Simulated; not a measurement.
Data sheet: Bi (DFT)

Bi:
Space group R-3m, hexagonal axes (No. 166); a = b = 4.4930 Å, c = 11.4980 Å, α = β = 90.00°, γ = 120.00°

```json
[
 {"atom": "Bi", "site": "6c", "symmetry": "3m", "x": "0.0000", "y": "0.0000", "z": "0.2372"}
]
```
(The calculation used a cell of 2 atoms; values per cell refer to that cell.)

Space group R-3m (No. 166), A7 (α-As type); conventional cell a = b = 4.493 Å, c = 11.498 Å, α = β = 90.00°, γ = 120.00°.

Method: LDA in a plane-wave PAW code. The cell and atoms are relaxed at this level. Other levels are named where they apply.

**Cell and energy**

| Quantity | Result |
|---|---|
| Volume per atom | 33.50 Å³ |
| Density | 10.36 g/cm³ |

**Electronic structure**

| Item | Value |
|---|---|
| Electronic character | no gap, with almost no states at the Fermi level (zero-gap or semimetallic) |
| Density of states at the Fermi level | 0.02 states/eV per atom (mean over ±0.08 eV) |

Measured values beside these (the calculation is for a static lattice, so differences also hold thermal and zero-point effects unless the basis says static lattice):

```tsv
quantity	measured	LDA	basis and source
V (Å³/atom)	35.13	33.50	static lattice; 0 K; as given in K. Lejaeghere, V. Van Speybroeck, G. Van Oost et al., Critical reviews in solid state and materials sciences (2013), arXiv:1204.2733
```

The LDA relaxation kept the symmetry of its start. Axis ratios of metals converge slowly with the k-mesh, so a and c are less sure than the volume. Scalar-relativistic: spin–orbit coupling is off unless named, which matters more the heavier the elements.

Potentials: the later of the program's two PAW sets.
